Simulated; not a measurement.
# C3H3FS: single points with varied inputs, part 2 of 2

Gaussian basis; the settings change from run to run. Earlier steps stand in the parts before.

### 9 wB97X/def2-mTZVPP

Set apart from the defaults: charge -1, multiplicity 2.

in.yaml reads:

```yaml
crystal:
  periodic: [false, false, false]
  atoms:
    - {symbol: F, position_ang: [0.768463, -0.272632, 2.047087]}
    - {symbol: C, position_ang: [0.314225, 0.650619, 1.186363]}
    - {symbol: C, position_ang: [-0.051834, 0.319435, -0.030660]}
    - {symbol: C, position_ang: [-0.205604, -0.750444, -0.995150]}
    - {symbol: S, position_ang: [-0.671356, 0.943504, -1.513668]}
    - {symbol: H, position_ang: [0.288656, 1.649991, 1.599168]}
    - {symbol: H, position_ang: [0.682255, -1.154045, -1.471640]}
    - {symbol: H, position_ang: [-1.032604, -1.443527, -0.877100]}
basis:
  gaussian: {orbitals: def2-mTZVPP}
total_charge: -1
magnetization: {spin_polarized: true, initial_magnetization: 1}
hamiltonian: {xc: {name: wB97X}}
output: {forces: true}
```

Started as:

```bash
dft run in.yaml --threads 2 --pin off --events-out ev --progress --plain --max-ram 4352MiB
```

Standard output:

```text
Functional definition: wB97X
  name "wB97X"
  cite "Chai & Head-Gordon, J. Chem. Phys. 128, 084106 (2008) doi:10.1063/1.2834918"
  cite "Becke, J. Chem. Phys. 107, 8554 (1997) doi:10.1063/1.475007"
  parameter omega = 0.3/bohr
  parameter cx = 0.157706
  parameter cx1 = 0.726479
  parameter cx2 = 1.04760
  parameter cx3 = -5.70635
  parameter cx4 = 13.2794
  parameter css1 = -4.33879
  parameter css2 = 18.2308
  parameter css3 = -31.7430
  parameter css4 = 17.2901
  parameter cos1 = 2.37031
  parameter cos2 = -11.3995
  parameter cos3 = 6.58405
  parameter cos4 = -3.78132
  # The coefficients of nought are those of the uniform gas.
  exchange = spin_sum(e_x_unif_sr(omega)*poly(b97_u_x, 1 - cx, cx1, cx2, cx3, cx4)) + cx*exact_x_sr(omega)
      + exact_x_lr(omega)
  correlation = spin_sum(e_c_pw_same_spin*poly(b97_u_same, 1, css1, css2, css3, css4))
      + integral(e_c_pw_opposite_spin*poly(b97_u_opposite, 1, cos1, cos2, cos3, cos4))
1122 factors; integrals over basis functions are off by at most 1.0e-3 eV
264 factors; integrals over basis functions are off by at most 7.4e-6 eV
mean field evaluation 1: about -16707.0041 eV, gradient 1.9e1 eV
mean field evaluation 2: about -16707.7041 eV, gradient 1.8e1 eV
mean field evaluation 4: about -16708.9622 eV, gradient 7.4e-1 eV
mean field evaluation 8: about -16709.1003 eV, gradient 1.4e-1 eV
mean field evaluation 16: about -16709.1008 eV, gradient 2.9e-3 eV
mean field evaluation 32: about -16708.9478 eV, gradient 7.5e-1 eV
mean field -16709.10083516 eV, -614.0481298568 hartree, gradient 2.5e-5 eV, S^2 0.755968; 4 other end points of the search recorded, 0 dependent functions left out
the calculation of the forces begins
reference -16709.10081264 eV, -614.0481290292 hartree; 24, 23 occupied and 99, 100 virtual orbitals, 1122 factors
Total energy: -16709.10081264 eV, -614.0481290292 hartree
Atom 0 at     0.768463    -0.272632     2.047087 Å, force     0.756581    -1.153484     1.620420 eV/Å
Atom 1 at     0.314225     0.650619     1.186363 Å, force    -0.676059     0.534103    -1.689627 eV/Å
Atom 2 at    -0.051834     0.319435    -0.030660 Å, force     0.197945     0.825398     0.972416 eV/Å
Atom 3 at    -0.205604    -0.750444    -0.995150 Å, force     0.853985    -4.168636     0.433729 eV/Å
Atom 4 at    -0.671356     0.943504    -1.513668 Å, force    -1.399338     4.475621    -1.856945 eV/Å
Atom 5 at     0.288656     1.649991     1.599168 Å, force     0.033307     0.057441     0.124109 eV/Å
Atom 6 at     0.682255    -1.154045    -1.471640 Å, force     0.132577    -0.282527     0.192497 eV/Å
Atom 7 at    -1.032604    -1.443527    -0.877100 Å, force     0.101003    -0.287916     0.203401 eV/Å
Dipole moment:     0.210318    -0.168072     0.524770 e Å
```

Run time: 20 s. Hardware: 2 threads of Arm Neoverse V1, shared host; peak memory 0.46 GiB.

Largest force 5.044 eV/Å, ⟨S²⟩ 0.756.

### 10 SVWN5/pcseg-2

Set apart from the defaults: a grid of angular degree 11.

Changes to in.yaml since step 9:

```diff
@@ -12,6 +12,3 @@
 basis:
-  gaussian: {orbitals: def2-mTZVPP}
-total_charge: -1
-magnetization: {spin_polarized: true, initial_magnetization: 1}
-hamiltonian: {xc: {name: wB97X}}
-output: {forces: true}
+  gaussian: {orbitals: pcseg-2, final_grid: {core_spheres: 5, valence_spheres: 4, degree: 11}}
+hamiltonian: {xc: {name: SVWN5}}
```

Same command.

Standard output:

```text
Functional definition: SVWN5
  name "SVWN5"
  cite "Dirac, Proc. Camb. Phil. Soc. 26, 376 (1930) doi:10.1017/S0305004100016108"
  cite "Slater, Phys. Rev. 81, 385 (1951) doi:10.1103/PhysRev.81.385"
  cite "Vosko, Wilk & Nusair, Can. J. Phys. 58, 1200 (1980) doi:10.1139/p80-159"
  exchange = slater_x
  correlation = vwn5_c
1041 factors; their error is unknown
mean field evaluation 1: about -16613.2612 eV, gradient 8.5e1 eV
mean field evaluation 2: about -16557.8974 eV, gradient 1.6e2 eV
mean field evaluation 4: about -16629.6021 eV, gradient 1.6e1 eV
mean field evaluation 8: about -16630.1748 eV, gradient 1.6e0 eV
mean field evaluation 16: about -16630.1238 eV, gradient 2.0e-2 eV
mean field -16630.12381527 eV, -611.1457779084 hartree, gradient 2.1e-5 eV, S^2 0.000000; 0 other end points of the search recorded, 0 dependent functions left out
reference -16630.12385117 eV, -611.1457792277 hartree; 23, 23 occupied and 173, 173 virtual orbitals, 1041 factors
Total energy: -16630.12385117 eV, -611.1457792277 hartree
```

It took 1.1 s on 2 threads of Arm Neoverse V1, shared host.

### 11 The runs in one table

```
             level  charge  multiplicity               geometry  functions  energy (eV)     time
    B3LYP5/cc-pVTZ      -1             2  relaxed, point charge        196   -16709.587     19 s
 PBE-QIDH/def2-SVP       0             1                 scaled         89   -16677.288    4.9 s
  PBE0/aug-cc-pVTZ      -1             2                relaxed        303   -16702.553  7.1 min
 B3LYP5/def2-TZVPP       0             1                relaxed        208   -16708.798      7 s
SVWN5/ANO-RCC-VTZP       0             1                 shaken        196   -16662.672    3.5 s
   wB97M-V/pcseg-2       1             2                 shaken        196   -16696.594     24 s
   BHLYP/def2-SVPD       0             1                 shaken        134   -16699.406     13 s
 wB97X/def2-mTZVPP      -1             2                relaxed        123   -16709.101     20 s
     SVWN5/pcseg-2       0             1                relaxed        196   -16630.124    1.1 s
```

### 12 Outcome

What follows sums up all 2 parts.

| quantity | value |
| --- | --- |
| runs | 9 |
| quickest | SVWN5/pcseg-2, 1.1 s |
| slowest | PBE0/aug-cc-pVTZ, 7.1 min |
| spread of total energies, same state and geometry | 78.7 eV |

**Reading.** PBE0/aug-cc-pVTZ took 404 times as long as SVWN5/pcseg-2. The jobs differ in tasks and options as well as level. The totals spread over 79 eV; they can't be compared across methods or bases. At the PBE0-D4/def2-TZVP geometry and in the same state, runs without warnings or point charges leave forces up to 0.58 eV/Å (B3LYP5/def2-TZVPP), against 6.1 eV/Å where the atoms were moved.
